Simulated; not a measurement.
# BSiH3 (singlet): one geometry, many settings

Aim: run BSiH3 (singlet) at one geometry under a spread of methods and options, and see what each costs and gives.

Program: an electronic-structure code, Gaussian basis. Level of theory: the settings change from run to run. These are calculated values, not measurements.

29 further runs of the same task are left out: 2 for a known fault of the program, 8 that didn't finish, 19 set aside as unsound or not needed.

### 1 The system

The geometry is a PBE0/def2-TZVP stationary point (not a proven minimum) of the parent state, kept for this charge and spin.

5 atoms, charge 0, spin multiplicity 1.

Atoms are counted from 1 here; the program's logs count them from 0.

Bond lengths: Si1–B2 1.879 Å, Si1–H3 1.491 Å, Si1–H4 1.482 Å, B2–H5 1.185 Å. Angles: B2–Si1–H3 128.9°, B2–Si1–H4 121.6°, H3–Si1–H4 109.4°, Si1–B2–H5 143.8°.

### 2 CISDT/6-31G

Contents of in.yaml:

```yaml
crystal:
  periodic: [false, false, false]
  atoms:
    - {symbol: Si, position_ang: [0.000000, 0.028764, 0.511008]}
    - {symbol: B, position_ang: [0.000000, -0.129527, -1.361590]}
    - {symbol: H, position_ang: [0.000000, 1.263163, 1.346633]}
    - {symbol: H, position_ang: [0.000000, -1.163262, 1.392206]}
    - {symbol: H, position_ang: [0.000000, 0.487893, -2.373513]}
basis:
  gaussian: {orbitals: 6-31G}
correlation: {active_space: {ras: {orbitals: [5, 0, 17], electrons: 10, max_holes: 3, max_particles: 3}, fixed_orbitals: true}}
```

Started as:

```bash
> dft run in.yaml --threads 1 --pin off --events-out ev --progress --plain --max-ram 2393MiB
```

Output:

```text
Functional definition: HF
  name "HF"
  cite "Fock, Z. Phys. 61, 126 (1930) doi:10.1007/BF01340294"
  parent pbe
  exchange = exact_x
  correlation = 0
362 factors; integrals over basis functions are off by at most 2.5e-4 eV
mean field evaluation 1: about -8574.8920 eV, gradient 1.3e1 eV
mean field evaluation 2: about -8574.8931 eV, gradient 1.3e1 eV
mean field evaluation 4: about -8575.8640 eV, gradient 1.6e0 eV
mean field evaluation 8: about -8575.8868 eV, gradient 2.8e-4 eV
mean field -8575.88676934 eV, -315.1580258283 hartree, gradient 8.7e-7 eV, S^2 0.000000; 0 other end points of the search recorded, 0 dependent functions left out
reference -8575.88676934 eV, -315.1580258283 hartree; 11, 11 occupied and 17, 17 virtual orbitals, 362 factors
state -8579.54685766 eV, -315.2925315933 hartree
Total energy: -8579.54685766 eV, -315.2925315933 hartree
```

Run time: 1.3 s. Hardware: 1 thread of Arm Neoverse V1, shared host.

From the report: 131,308 determinants.

### 3 MP2 on UHF/cc-pVDZ

Changes to in.yaml since step 2:

```diff
@@ -9,3 +9,5 @@
 basis:
-  gaussian: {orbitals: 6-31G}
-correlation: {active_space: {ras: {orbitals: [5, 0, 17], electrons: 10, max_holes: 3, max_particles: 3}, fixed_orbitals: true}}
+  gaussian: {orbitals: cc-pVDZ}
+magnetization: {spin_polarized: true, initial_magnetization: 0}
+correlation: {method: mp2, electrons: outside_noble_gas}
+output: {forces: true}
```

The command is unchanged.

Output:

```text
Functional definition: HF
  name "HF"
  cite "Fock, Z. Phys. 61, 126 (1930) doi:10.1007/BF01340294"
  parent pbe
  exchange = exact_x
  correlation = 0
446 factors; integrals over basis functions are off by at most 1.2e-3 eV
mean field evaluation 1: about -8576.4707 eV, gradient 8.8e0 eV
mean field evaluation 2: about -8576.5089 eV, gradient 8.9e0 eV
mean field evaluation 4: about -8577.5719 eV, gradient 1.1e0 eV
mean field evaluation 8: about -8577.5961 eV, gradient 4.3e-4 eV
mean field evaluation 16: about -8577.6515 eV, gradient 4.9e-1 eV
mean field evaluation 32: about -8578.1012 eV, gradient 3.0e-4 eV
mean field evaluation 64: about -8577.7325 eV, gradient 5.0e-1 eV
mean field evaluation 96: about -8578.1012 eV, gradient 3.7e-6 eV
mean field evaluation 128: about -8578.1005 eV, gradient 4.1e-2 eV
mean field evaluation 160: about -8578.0954 eV, gradient 2.9e-1 eV
mean field -8578.10123125 eV, -315.2394058026 hartree, gradient 1.8e-6 eV, S^2 1.022805; 12 other end points of the search recorded, 0 dependent functions left out
6 core orbitals not correlated: weight in the atoms' cores, before any rotation towards them, 1.000 or more for the frozen orbitals, at most 0.000 for the correlated occupied ones
reference -8578.10123125 eV, -315.2394058026 hartree; 5, 5 occupied and 36, 36 virtual orbitals, 446 factors
second order -4.00507351 eV of doubles, -0.00000000 eV of singles
the calculation of the forces begins
Total energy: -8582.10630476 eV, -315.3865895394 hartree
Atom 0 at     0.000000     0.028764     0.511008 Å, force     0.000000     0.053271     0.847950 eV/Å
Atom 1 at     0.000000    -0.129527    -1.361590 Å, force    -0.000000    -0.226754    -0.539010 eV/Å
Atom 2 at     0.000000     1.263163     1.346633 Å, force    -0.000000     0.035238    -0.080786 eV/Å
Atom 3 at     0.000000    -1.163262     1.392206 Å, force     0.000000    -0.035052    -0.025711 eV/Å
Atom 4 at     0.000000     0.487893    -2.373513 Å, force     0.000000     0.173297    -0.202443 eV/Å
Dipole moment:     0.000000     0.089648     0.178997 e Å
```

Wall time 1.8 s (1 thread of Arm Neoverse V1, shared host).

From the report: ⟨S²⟩ of the determinant 1.023 (pure singlet: 0.00). The determinant is far from a pure spin state, so its energy mixes those of several spin states (harmless only where they are near-degenerate, as at dissociation).

### 4 CCSD on RHF/def2-SVP

Changes to in.yaml since step 3:

```diff
@@ -9,5 +9,5 @@
 basis:
-  gaussian: {orbitals: cc-pVDZ}
-magnetization: {spin_polarized: true, initial_magnetization: 0}
-correlation: {method: mp2, electrons: outside_noble_gas}
-output: {forces: true}
+  gaussian: {orbitals: def2-SVP, fitting: {mean_field: def2-universal-jkfit}}
+magnetization: {spin_polarized: false}
+correlation: {method: ccsd, electrons: valence}
+accuracy: high
```

Launched as before.

Output:

```text
Functional definition: HF
  name "HF"
  cite "Fock, Z. Phys. 61, 126 (1930) doi:10.1007/BF01340294"
  parent pbe
  exchange = exact_x
  correlation = 0
257 factors; integrals over basis functions are off by at most 3.6e-1 eV
mean field evaluation 1: about -8573.4873 eV, gradient 1.2e1 eV
mean field evaluation 2: about -8574.3928 eV, gradient 4.4e0 eV
mean field evaluation 4: about -8574.5204 eV, gradient 4.3e-1 eV
mean field evaluation 8: about -8573.4873 eV, gradient 1.2e1 eV
mean field evaluation 16: about -8571.2353 eV, gradient 2.5e1 eV
mean field evaluation 32: about -8556.2729 eV, gradient 1.5e1 eV
mean field -8574.52270708 eV, -315.1078974648 hartree, gradient 2.7e-8 eV, S^2 0.000000; 2 other end points of the search recorded, 0 dependent functions left out; unrestricted orbitals would lower it
determinant -8574.52270708 eV, -315.1078974648 hartree, with singles and doubles -8580.29062488 eV, -315.3198645343 hartree
determinant -8571.93423362 eV, -315.0127728197 hartree, with singles and doubles -8577.31424010 eV, -315.2104844114 hartree
6 core orbitals not correlated: weight in the atoms' cores, before any rotation towards them, 1.000 or more for the frozen orbitals, at most 0.000 for the correlated occupied ones
reference -8574.52270708 eV, -315.1078974648 hartree; 5, 5 occupied and 36, 36 virtual orbitals, 257 factors
second order -4.70593471 eV of doubles, -0.00000000 eV of singles
cycle   1  -5.76800980 eV  change   -9.2e-5 eV  update   6.2e-4
cycle   2  -5.76805122 eV  change   -4.1e-5 eV  update   3.7e-4
cycle   3  -5.76795263 eV  change    9.9e-5 eV  update   1.8e-4
cycle   4  -5.76795696 eV  change   -4.3e-6 eV  update   6.0e-5
cycle   5  -5.76802337 eV  change   -6.6e-5 eV  update   2.1e-5
cycle   6  -5.76805248 eV  change   -2.9e-5 eV  update   7.6e-6
cycle   7  -5.76804925 eV  change    3.2e-6 eV  update   3.9e-6
cycle   8  -5.76804369 eV  change    5.6e-6 eV  update   1.6e-6
cycle   9  -5.76804414 eV  change   -4.5e-7 eV  update   4.7e-7
cycle  10  -5.76804435 eV  change   -2.1e-7 eV  update   1.8e-7
cycle  11  -5.76804444 eV  change   -9.5e-8 eV  update   6.9e-8
cycle  12  -5.76804446 eV  change   -1.8e-8 eV  update   4.3e-8
cycle  13  -5.76804447 eV  change   -7.4e-9 eV  update   2.5e-8
cycle  14  -5.76804419 eV  change    2.8e-7 eV  update   1.1e-7
cycle  15  -5.76804410 eV  change    9.0e-8 eV  update   3.9e-8
cycle  16  -5.76804408 eV  change    1.8e-8 eV  update   1.6e-8
cycle  17  -5.76804408 eV  change    4.0e-9 eV  update   6.2e-9
cycle  18  -5.76804408 eV  change  -8.3e-10 eV  update   2.5e-9
cycle  19  -5.76804408 eV  change   9.1e-10 eV  update   1.2e-9
Total energy: -8580.29075115 eV, -315.3198691749 hartree
```

Run time: 0.72 s. Hardware: 1 thread of Arm Neoverse V1, shared host.

From the report: correlation -5.7680 eV; T1 0.018; largest double amplitude 0.17.

### 5 HF/cc-pVDZ

Changes to in.yaml since step 4:

```diff
@@ -9,5 +9,6 @@
 basis:
-  gaussian: {orbitals: def2-SVP, fitting: {mean_field: def2-universal-jkfit}}
-magnetization: {spin_polarized: false}
-correlation: {method: ccsd, electrons: valence}
-accuracy: high
+  gaussian: {orbitals: cc-pVDZ}
+magnetization: {spin_polarized: true, initial_magnetization: 0}
+hamiltonian: {xc: hf}
+scf: {lower_state_search: full}
+output: {orbitals: {seedname: orbitals}}
```

Launched as before.

Output:

```text
Functional definition: HF
  name "HF"
  cite "Fock, Z. Phys. 61, 126 (1930) doi:10.1007/BF01340294"
  parent pbe
  exchange = exact_x
  correlation = 0
446 factors; integrals over basis functions are off by at most 1.2e-3 eV
mean field evaluation 1: about -8576.4707 eV, gradient 8.8e0 eV
mean field evaluation 2: about -8576.5089 eV, gradient 8.9e0 eV
mean field evaluation 4: about -8577.5719 eV, gradient 1.1e0 eV
mean field evaluation 8: about -8577.5961 eV, gradient 4.3e-4 eV
mean field evaluation 16: about -8577.6514 eV, gradient 5.0e-1 eV
mean field evaluation 32: about -8578.1012 eV, gradient 2.9e-4 eV
mean field evaluation 64: about -8575.4663 eV, gradient 1.3e1 eV
mean field evaluation 96: about -8577.5333 eV, gradient 1.6e0 eV
mean field evaluation 128: about -8577.5961 eV, gradient 1.6e-2 eV
mean field evaluation 160: about -8574.2427 eV, gradient 7.7e0 eV
mean field evaluation 192: about -8578.1012 eV, gradient 8.6e-6 eV
mean field -8578.10123125 eV, -315.2394058026 hartree, gradient 8.6e-6 eV, S^2 1.022805; 8 other end points of the search recorded, 0 dependent functions left out
reference -8578.10123125 eV, -315.2394058026 hartree; 11, 11 occupied and 36, 36 virtual orbitals, 446 factors
Total energy: -8578.10123125 eV, -315.2394058026 hartree
```

Run time: 1.2 s. Hardware: 1 thread of Arm Neoverse V1, shared host.

From the report: ⟨S²⟩ of the determinant 1.023 (pure singlet: 0.00). The determinant is far from a pure spin state, so its energy mixes those of several spin states (harmless only where they are near-degenerate, as at dissociation).

### 6 HF/cc-pVDZ

Changes to in.yaml since step 5:

```diff
@@ -12,3 +12,4 @@
 hamiltonian: {xc: hf}
+accuracy: high
 scf: {lower_state_search: full}
-output: {orbitals: {seedname: orbitals}}
+output: {forces: true, orbitals: {seedname: orbitals}}
```

The command is unchanged.

Output:

```text
Functional definition: HF
  name "HF"
  cite "Fock, Z. Phys. 61, 126 (1930) doi:10.1007/BF01340294"
  parent pbe
  exchange = exact_x
  correlation = 0
1026 factors; integrals over basis functions are off by at most 3.8e-9 eV
mean field evaluation 1: about -8576.4789 eV, gradient 8.8e0 eV
mean field evaluation 2: about -8576.5099 eV, gradient 8.9e0 eV
mean field evaluation 4: about -8577.5724 eV, gradient 1.1e0 eV
mean field evaluation 8: about -8577.5962 eV, gradient 4.4e-4 eV
mean field evaluation 16: about -8577.6634 eV, gradient 5.6e-1 eV
mean field evaluation 32: about -8578.1013 eV, gradient 1.1e-2 eV
mean field evaluation 64: about -8577.6791 eV, gradient 1.7e-2 eV
mean field evaluation 96: about -8575.8377 eV, gradient 1.1e1 eV
mean field evaluation 128: about -8577.5961 eV, gradient 2.1e-1 eV
mean field evaluation 160: about -8577.5962 eV, gradient 8.0e-4 eV
mean field evaluation 192: about -8509.7692 eV, gradient 1.0e2 eV
mean field evaluation 224: about -8578.1013 eV, gradient 1.3e-7 eV
mean field -8578.10125692 eV, -315.2394067460 hartree, gradient 2.0e-8 eV, S^2 1.022805; 8 other end points of the search recorded, 0 dependent functions left out
the calculation of the forces begins
reference -8578.10125692 eV, -315.2394067460 hartree; 11, 11 occupied and 36, 36 virtual orbitals, 1026 factors
Total energy: -8578.10125692 eV, -315.2394067460 hartree
Atom 0 at     0.000000     0.028764     0.511008 Å, force    -0.000000     0.063801     1.122493 eV/Å
Atom 1 at     0.000000    -0.129527    -1.361590 Å, force     0.000000    -0.147028    -0.857895 eV/Å
Atom 2 at     0.000000     1.263163     1.346633 Å, force     0.000000    -0.010833    -0.175444 eV/Å
Atom 3 at     0.000000    -1.163262     1.392206 Å, force    -0.000000     0.004416    -0.080722 eV/Å
Atom 4 at     0.000000     0.487893    -2.373513 Å, force     0.000000     0.089645    -0.008432 eV/Å
Dipole moment:     0.000000     0.088774     0.120725 e Å
```

It took 2.8 s on 1 thread of Arm Neoverse V1, shared host.

From the report: ⟨S²⟩ of the determinant 1.023 (pure singlet: 0.00). The determinant is far from a pure spin state, so its energy mixes those of several spin states (harmless only where they are near-degenerate, as at dissociation).

[end of part 1 of 2]
